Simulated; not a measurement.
**AlNi, first-principles data**

AlNi:
```
CELL_PARAMETERS angstrom
      2.86203     0.00000     0.00000
      0.00000     2.86203     0.00000
      0.00000     0.00000     2.86203
ATOMIC_POSITIONS crystal
  Al 0.50000 0.50000 0.50000
  Ni 0.00000 0.00000 0.00000
```

Space group Pm-3m (No. 221), CsCl type; conventional cell a = b = c = 2.862 Å, α = β = γ = 90.00°.

Method: the unnamed program at the PBEsol level (PAW). The cell and atoms are relaxed at this level. Other levels are named where they apply.

Cell and energy:

Volume per atom: 11.72 Å³
Density: 6.07 g/cm³
Formation energy from the elements (no fitted shifts): -0.67 eV/atom

Electronic structure:

* **Electronic character**: metallic (no gap)
* **Density of states at the Fermi level**: 0.41 states/eV per atom (mean over ±0.08 eV)

Mechanics:

- Bulk modulus (Birch–Murnaghan fit): 173 GPa
- Pressure derivative B′: 4.3
- Elastic constants (relaxed ions, GPa): C11 = 224, C12 = 147, C44 = 128
- Mechanical stability: stable (all eigenvalues of C positive)
- Hill bulk and shear moduli: 173 and 79.2 GPa
- Young's modulus: 206 GPa
- Poisson's ratio: 0.30
- Debye temperature from the elastic constants: 529 K

Phonons:

Highest zone-centre frequency: 302 cm^-1
Zone-centre stability: no imaginary mode at Γ

Measured values beside these (the calculation is for a static lattice, so differences also hold thermal and zero-point effects unless the basis says static lattice):

```tsv
quantity	measured	PBEsol	basis and source
a (Å)	2.882	2.862	static lattice; 0 K; as given in H. Levämäki, M. P. J. Punkkinen, K. Kokko et al., Physical Review B (2014), arXiv:1402.3671
B₀ (GPa)	156	173	room temperature; as given in arXiv:1910.09660
ΔH_f (eV/atom)	-0.64	-0.67	room temperature; 298 K; as given in Amanda Wang, Ryan Kingsbury, Matthew McDermott et al., Scientific Reports (2021), doi:10.1038/s41598-021-94550-5
```

The cell was relaxed with PBEsol under the symmetry of its start. No spin polarisation was allowed. As this level gives no gap, shear constants depend on the k-mesh and smearing (Fermi–Dirac, 0.1 eV here). As this level gives no gap, phonon frequencies hold no LO–TO term and depend on the k-mesh and smearing (Fermi–Dirac, 0.1 eV here). The references are the lowest solids computed at this level, not always the standard phases.

Potentials: the earlier of the program's two PAW sets. The files were generated under PBE; for other functionals the program regenerates the frozen cores, and for LDA and PBEsol the local potential too.
